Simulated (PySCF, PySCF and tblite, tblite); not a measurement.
# C₅H₁₃N: conformers and averaged spectra, part 3 of 3

PySCF and tblite. Atoms count from 0.

### Step 8. Shieldings, conformer 4: PBE0/pcSseg-1 in chloroform

The job: settings as JSON, then the geometry in Å.

```
{"job": {"xc": "PBE0", "basis": "pcSseg-1", "solvent": "chloroform", "kind": "nmr", "pop": false}, "charge": 0, "multiplicity": 1}
C      2.224387     0.385721    -0.060589
C      1.198746    -0.741289    -0.004103
C      0.049774    -0.477017     0.993780
N     -1.182898     0.073501     0.465105
C     -1.917541    -0.831856    -0.388596
C     -1.049221     1.382892    -0.131138
H      1.769996     1.320180    -0.378329
H      3.018956     0.137171    -0.761823
H      2.671692     0.539516     0.919512
H      1.710294    -1.661009     0.286542
H      0.782430    -0.905356    -0.999711
H     -0.222643    -1.415973     1.484013
H      0.401696     0.208885     1.770480
H     -1.448910    -0.995300    -1.371874
H     -2.018655    -1.794102     0.110681
H     -2.913759    -0.421007    -0.555143
H     -2.046046     1.796914    -0.289199
H     -0.510140     2.034472     0.554576
H     -0.527963     1.372908    -1.100679
```

Standard output:

```text
coarse grid: 14552 points
cycle   1  E = -252.6718969185  dE =  4.050e-01  |g| = 3.850e-01  |ddm| = 3.541e+00
cycle   2  E = -252.6695041814  dE =  2.393e-03  |g| = 4.100e-01  |ddm| = 7.733e-01
cycle   3  E = -252.7130098321  dE = -4.351e-02  |g| = 4.175e-02  |ddm| = 3.981e-01
cycle   4  E = -252.7132824443  dE = -2.726e-04  |g| = 1.898e-02  |ddm| = 4.193e-02
cycle   5  E = -252.7133473860  dE = -6.494e-05  |g| = 6.042e-03  |ddm| = 1.854e-02
cycle   6  E = -252.7133546039  dE = -7.218e-06  |g| = 8.553e-04  |ddm| = 5.517e-03
final grid: 136872 points
cycle   7  E = -252.7495232048  dE = -5.527e-05  |g| = 9.743e-03  |ddm| = 3.329e-02
cycle   8  E = -252.7495172197  dE =  5.985e-06  |g| = 1.093e-02  |ddm| = 1.822e-02
cycle   9  E = -252.7495479525  dE = -3.073e-05  |g| = 5.780e-04  |ddm| = 9.584e-03
cycle  10  E = -252.7495480096  dE = -5.713e-08  |g| = 2.592e-04  |ddm| = 6.296e-04
cycle  11  E = -252.7495480223  dE = -1.272e-08  |g| = 5.781e-05  |ddm| = 2.152e-04
cycle  12  E = -252.7495480229  dE = -6.456e-10  |g| = 1.767e-05  |ddm| = 7.458e-05
converged SCF energy = -252.7495480229

GIAO shielding tensors (ppm)
atom      isotropic    diamagn.    paramagn.     s11        s22        s33       span
  0 C      168.349     247.705     -79.356    154.211    163.936    186.899     32.688
  1 C      170.850     249.840     -78.990    159.616    172.747    180.186     20.570
  2 C      124.864     246.656    -121.792    105.699    116.350    152.542     46.844
  3 N      234.263     323.463     -89.200    190.938    253.592    258.259     67.321
  4 C      142.948     247.249    -104.301    116.920    125.824    186.100     69.180
  5 C      141.969     248.392    -106.423    120.919    124.168    180.820     59.901
  6 H       30.643      31.406      -0.762     25.746     31.184     35.000      9.254
  7 H       30.554      28.825       1.729     25.899     27.618     38.145     12.246
  8 H       30.832      29.926       0.905     27.095     28.511     36.889      9.794
  9 H       30.773      31.576      -0.803     24.876     29.759     37.683     12.808
 10 H       29.899      32.914      -3.015     25.175     30.855     33.667      8.492
 11 H       28.592      32.278      -3.686     23.098     29.051     33.626     10.528
 12 H       29.067      32.555      -3.488     24.048     29.565     33.588      9.540
 13 H       29.354      30.969      -1.616     25.163     28.346     34.552      9.389
 14 H       29.508      30.397      -0.889     25.466     26.661     36.398     10.932
 15 H       29.285      29.655      -0.370     25.063     26.670     36.123     11.060
 16 H       29.231      30.263      -1.032     24.802     26.881     36.011     11.209
 17 H       29.251      31.348      -2.096     25.700     26.934     35.119      9.420
 18 H       29.378      31.900      -2.522     25.049     28.790     34.294      9.245
```

It took 15 s on 1 thread of Intel Xeon 6975P-C, shared host; peak memory 0.99 GiB.

In short: HOMO -5.83 eV, LUMO 1.52 eV; dipole 0.80 D.

### Step 9. Shieldings, conformer 5: PBE0/pcSseg-1 in chloroform

The job: settings as JSON, then the geometry in Å.

```
{"job": {"xc": "PBE0", "basis": "pcSseg-1", "solvent": "chloroform", "kind": "nmr", "pop": false}, "charge": 0, "multiplicity": 1}
C     -2.294871    -0.731067     0.002892
C     -1.435870     0.340386    -0.660844
C     -0.246214     0.791574     0.200203
N      1.024406     0.285606    -0.296723
C      1.156602    -1.145559    -0.125513
C      2.139466     0.978981     0.312905
H     -3.107490    -1.025745    -0.657821
H     -2.728299    -0.349766     0.925516
H     -1.711663    -1.616524     0.242476
H     -2.069592     1.203040    -0.874659
H     -1.050270    -0.022930    -1.614198
H     -0.178902     1.881909     0.174218
H     -0.412435     0.495432     1.252116
H      0.375304    -1.654898    -0.684098
H      2.120246    -1.462335    -0.522890
H      1.096508    -1.453063     0.931818
H      3.067569     0.612474    -0.123777
H      2.058377     2.045274     0.105962
H      2.187327     0.836462     1.404954
```

Standard output:

```text
coarse grid: 14552 points
cycle   1  E = -252.6741250886  dE =  4.039e-01  |g| = 3.808e-01  |ddm| = 3.538e+00
cycle   2  E = -252.6719973358  dE =  2.128e-03  |g| = 4.045e-01  |ddm| = 7.565e-01
cycle   3  E = -252.7144561743  dE = -4.246e-02  |g| = 4.266e-02  |ddm| = 3.925e-01
cycle   4  E = -252.7147228627  dE = -2.667e-04  |g| = 2.183e-02  |ddm| = 4.315e-02
cycle   5  E = -252.7148129347  dE = -9.007e-05  |g| = 5.177e-03  |ddm| = 1.896e-02
cycle   6  E = -252.7148182729  dE = -5.338e-06  |g| = 9.019e-04  |ddm| = 4.980e-03
final grid: 136872 points
cycle   7  E = -252.7506639755  dE = -5.298e-05  |g| = 9.196e-03  |ddm| = 3.352e-02
cycle   8  E = -252.7506592229  dE =  4.753e-06  |g| = 1.021e-02  |ddm| = 1.666e-02
cycle   9  E = -252.7506861130  dE = -2.689e-05  |g| = 5.343e-04  |ddm| = 8.770e-03
cycle  10  E = -252.7506861619  dE = -4.895e-08  |g| = 2.511e-04  |ddm| = 5.969e-04
cycle  11  E = -252.7506861742  dE = -1.226e-08  |g| = 5.209e-05  |ddm| = 2.010e-04
cycle  12  E = -252.7506861747  dE = -5.164e-10  |g| = 1.766e-05  |ddm| = 6.558e-05
converged SCF energy = -252.7506861747

GIAO shielding tensors (ppm)
atom      isotropic    diamagn.    paramagn.     s11        s22        s33       span
  0 C      169.323     247.284     -77.961    154.517    166.287    187.165     32.647
  1 C      160.306     247.814     -87.508    141.455    161.838    177.625     36.170
  2 C      124.071     249.237    -125.166     98.612    117.415    156.186     57.574
  3 N      218.489     322.455    -103.965    184.182    214.010    257.276     73.094
  4 C      142.156     249.079    -106.922    112.550    131.679    182.240     69.690
  5 C      137.311     246.571    -109.260    109.584    115.693    186.655     77.071
  6 H       30.641      28.250       2.392     25.998     27.535     38.390     12.391
  7 H       30.795      29.775       1.020     26.774     28.582     37.030     10.256
  8 H       30.652      31.174      -0.522     25.931     31.220     34.805      8.874
  9 H       29.802      30.871      -1.069     24.403     29.107     35.897     11.494
 10 H       30.342      32.264      -1.921     26.439     30.122     34.467      8.028
 11 H       28.841      33.375      -4.533     23.506     29.712     33.306      9.801
 12 H       30.249      33.578      -3.328     26.189     31.057     33.503      7.314
 13 H       28.999      32.347      -3.348     24.379     28.440     34.178      9.799
 14 H       29.400      30.967      -1.567     25.091     27.002     36.106     11.014
 15 H       30.261      31.592      -1.331     26.951     28.272     35.559      8.609
 16 H       29.316      29.635      -0.319     25.091     26.485     36.373     11.282
 17 H       29.222      30.114      -0.892     24.841     26.776     36.050     11.209
 18 H       29.820      29.923      -0.103     26.665     27.079     35.717      9.051
```

Wall time 14 s (1 thread of Intel Xeon 6975P-C, shared host); peak memory 1 GiB.

In short: HOMO -6.09 eV, LUMO 1.62 eV; dipole 0.66 D.

### Step 10. Averages: properties at PBE0/pcSseg-1 in chloroform

The job: settings as JSON, then the geometry in Å.

```
{"job": {"study": "conf", "smiles": "CCCN(C)C", "search": {"seed": 2529, "n_embed": 90, "ff_keep": 18, "window": 3.0, "nmax": 10, "temps": [200, 250, 298.15, 350, 400], "t_ref": 298.15, "order": 0.001}, "level": {"nmr": {"xc": "PBE0", "basis": "pcSseg-1", "solvent": "chloroform"}}, "kind": "conf"}, "charge": 0, "multiplicity": 1}
C      2.160526    -0.154154    -0.793608
C      1.528424     0.196958     0.546776
C      0.125621     0.778633     0.366433
N     -0.756713    -0.112228    -0.370014
C     -1.183513    -1.244566     0.423643
C     -1.897584     0.595660    -0.909704
H      2.280046     0.739246    -1.402131
H      1.520485    -0.849422    -1.329236
H      3.138028    -0.609134    -0.650654
H      2.140513     0.938586     1.065321
H      1.489241    -0.692517     1.177330
H     -0.295901     1.037261     1.355772
H      0.212395     1.703378    -0.210234
H     -1.808217    -1.892661    -0.189775
H     -0.315970    -1.814753     0.747240
H     -1.759435    -0.944068     1.314832
H     -2.500634    -0.097425    -1.495053
H     -2.536469     1.039286    -0.128610
H     -1.550646     1.391170    -1.567840
```

Standard output:

```text
conformer  sym    E(xTB)   E(DFT)   G(298.15 K)  weight  dipole/D
    1     C1      0.379    0.000    0.000   0.6116    0.802
    2     C1      0.534    0.479    0.344   0.3422    0.702
    3     Cs      0.000    1.160    1.627   0.0393    0.868
    4     C1      1.743    3.182    3.390   0.0020    0.797
    5     C1      2.121    2.685    2.855   0.0049    0.660

mean shielding (ppm) by class
class atoms           200 K      250 K   298.15 K      350 K      400 K
  0 C  0            173.876     173.82    173.771    173.716     173.66
  1 C  1            162.465    162.454    162.491    162.558    162.637
  2 C  2            123.832    123.687    123.586    123.508    123.455
  3 N  3            227.597    227.274    227.075    226.935    226.847
  4 C  4,5          140.523     140.51     140.51    140.519    140.532
  5 H  6,7,8         30.702     30.705     30.707      30.71     30.712
  6 H  9,10          30.239     30.238     30.237     30.237     30.236
  7 H  11,12         29.538     29.538     29.535      29.53     29.524
  8 H  13,14,15      29.477     29.474     29.472      29.47     29.467
```

It took 98 s on 1 thread of Intel Xeon 6975P-C, shared host. This counts the runs that the step sums up.

The search (ETKDG and KDG, MMFF94s, GFN2-xTB) embedded 90 structures, kept 6 distinct ones after the force field and 5 after xTB; 5 were carried on (window 3.0 kcal/mol at the search's own energies). Energies: PBE0/pcSseg-1 in chloroform with D3(BJ).

The conformers at 298 K:

| no. | group | mirror pair | ΔE xTB | ΔE DFT | ΔG | weight (%) | μ (D) | C0–C1–C2–N3 (°) | C1–C2–N3–C4 (°) | A, B, C (GHz) |
| --- | --- | --- | --- | --- | --- | --- | --- | --- | --- | --- |
| 1 | C1 | yes | 0.38 | 0.00 | 0.00 | 61.2 | 0.80 | 56 | 74 | 5.66, 2.16, 1.99 |
| 2 | C1 | yes | 0.53 | 0.48 | 0.34 | 34.2 | 0.70 | 168 | -165 | 7.30, 1.82, 1.57 |
| 3 | Cs | no | 0.00 | 1.16 | 1.63 | 3.9 | 0.87 | -180 | -65 | 6.49, 1.93, 1.73 |
| 4 | C1 | yes | 1.74 | 3.18 | 3.39 | 0.2 | 0.80 | 97 | 68 | 5.55, 2.27, 1.94 |
| 5 | C1 | yes | 2.12 | 2.69 | 2.85 | 0.5 | 0.66 | 107 | -69 | 6.75, 2.04, 1.74 |

Energies in kcal/mol. ΔG holds xTB vibrations and rotation, symmetry numbers and mirror pairs.

Weights (%) by temperature:

| no. | 200 K | 250 K | 298 K | 350 K | 400 K |
| --- | --- | --- | --- | --- | --- |
| 1 | 71.0 | 65.4 | 61.2 | 57.5 | 54.6 |
| 2 | 27.3 | 31.6 | 34.2 | 36.0 | 37.1 |
| 3 | 1.6 | 2.8 | 3.9 | 5.1 | 6.1 |
| 5 | 0.1 | 0.2 | 0.5 | 0.9 | 1.5 |
| 4 | 0.0 | 0.1 | 0.2 | 0.4 | 0.7 |

Other ways of weighting, at the same temperature:

| scheme | 1 | 2 | 3 | 5 | 4 | mean μ (D) |
| --- | --- | --- | --- | --- | --- | --- |
| DFT free energy | 61 | 34 | 4 | 0 | 0 | 0.77 |
| DFT energy, symmetry counted | 65 | 29 | 5 | 1 | 0 | 0.78 |
| DFT energy alone | 62 | 28 | 9 | 1 | 0 | 0.78 |
| xTB energy, symmetry counted | 35 | 27 | 33 | 2 | 3 | 0.79 |
| xTB free energy | 34 | 33 | 29 | 1 | 2 | 0.79 |
| lowest conformer only | 100 | 0 | 0 | 0 | 0 | 0.80 |
| equal weights | 20 | 20 | 20 | 20 | 20 | 0.77 |
| conformers found from three starts alone | 62 | 34 | 4 | 0 | 0 | 0.77 |

Shifts against references run at the same level (¹H TMS 31.70, ¹³C TMS 187.6, ¹⁵N NH3 269.8 ppm of shielding), by class of atoms, at 298 K:

| atoms | environment | no. 1 | no. 2 | no. 3 | average | measured |
| --- | --- | --- | --- | --- | --- | --- |
| C2 | sp3 CH2 bonded to N | 63.0 | 65.8 | 65.2 | 64.0 | 61.8 |
| C4, C5 | methyl carbon bonded to N | 46.9 | 47.8 | 44.7 | 47.1 | – |
| C1 | sp3 CH2 | 24.5 | 27.5 | 14.5 | 25.1 | 20.6 |
| C0 | methyl carbon | 13.4 | 14.5 | 13.5 | 13.8 | 11.9 |
| H13, H14, H15 and 3 more | hydrogen on a methyl carbon bonded to N | 2.21 | 2.23 | 2.38 | 2.23 | – |
| H11, H12 | hydrogen on an sp3 CH2 bonded to N | 2.19 | 2.05 | 2.71 | 2.16 | – |
| H9, H10 | hydrogen on an sp3 CH2 | 1.45 | 1.49 | 1.39 | 1.46 | – |
| H6, H7, H8 | hydrogen on a methyl carbon | 1.01 | 0.98 | 0.82 | 0.99 | – |
| N3 | amine nitrogen | 40.0 | 48.5 | 35.3 | 42.8 | – |

Measured: solution, not stated per compound (mostly CDCl3 or CCl4); Pretsch, Buehlmann, Badertscher, Structure Determination of Organic Compounds, 4th ed. (2009).

Effective distances for nuclear Overhauser effects, ⟨r⁻⁶⟩^(−1/6) over all pairs of two classes (Å): H9···H11 2.59; H6···H9 2.60; H11···H13 2.87; H6···H11 3.03; H9···H13 3.14; H6···H13 4.29.

### Step 11. What came out

The summary covers parts 1 to 3.

```
                                         quantity                                                value
                                       conformers  5; the first in weight is no. 1 (C1), 61 % at 298 K
                          root-mean-square dipole                                               0.77 D
averaged ¹³C shifts (PBE0/pcSseg-1 in chloroform)                           64.0, 47.1, 25.1, 13.8 ppm
 averaged ¹H shifts (PBE0/pcSseg-1 in chloroform)                           2.23, 2.16, 1.46, 0.99 ppm
```

At 298 K conformer 1 holds 61 % of the ensemble (71 % at 200 K, 55 % at 400 K). xTB puts no. 3 lowest, DFT no. 1. Among conformers over 5 %, C1 differs by 3.0 ppm, while the average moves by 0.2 ppm from 200 to 400 K. Against 3 measured ¹³C shifts the average misses by 2.9 ppm, the leading conformer alone by 2.2 ppm. Vibration is missing from the shifts, so part of that gap is not the functional's.
